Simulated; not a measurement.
## BeTe, first-principles data

BeTe (zinc blende, space group No. 216), a = 5.6313 Å, b = 5.6313 Å, c = 5.6313 Å, α = 90.00°, β = 90.00°, γ = 90.00°; the cell used has 2 atoms.

Space group F-43m (No. 216), zinc blende; conventional cell a = b = c = 5.631 Å, α = β = γ = 90.00°.

Method: HSE06 (plane waves, PAW). The cell and atoms are relaxed at this level. Other levels are named where they apply.

**Cell and energy**

Volume per atom: 22.32 Å³
Density: 5.08 g/cm³

**Electronic structure**

- Band gap: 2.66 eV (indirect)
- Valence-band maximum: at Γ
- Conduction-band minimum: at X (3 equivalent valleys)
- Smallest direct gap on the standard path: 4.47 eV

**Mechanics**

- Bulk modulus (Birch–Murnaghan fit): 60.8 GPa
- Pressure derivative B′: 3.9

**Charges**

* **Bader charges**: Te -1.53, Be +1.53 e

Measured values beside these (the calculation is for a static lattice, so differences also hold thermal and zero-point effects unless the basis says static lattice):

| quantity | measured | HSE06 | basis and source |
|---|---|---|---|
| gap (eV) | 2.80 | 2.66 (no spin–orbit coupling) | temperature not stated; as given in arXiv:1807.05623 |
| a (Å) | 5.626 | 5.631 | temperature not stated; as given in Fabio Bernardini, Maria Peressi, Vincenzo Fiorentini, Physical review. B, Condensed matter (2000), arXiv:cond-mat/0007180 |
| B₀ (GPa) | 67.0 | 60.8 | room temperature; as given in arXiv:2303.01780 |

Symmetry was held in the HSE06 relaxation. The hybrid was solved on a coarse mesh, the path and, where they were found, the r²SCAN edge points; its band edges are the extreme levels among these. Scalar-relativistic: spin–orbit coupling is off unless named, which matters more the heavier the elements.

Potentials: the later of the program's two PAW sets.
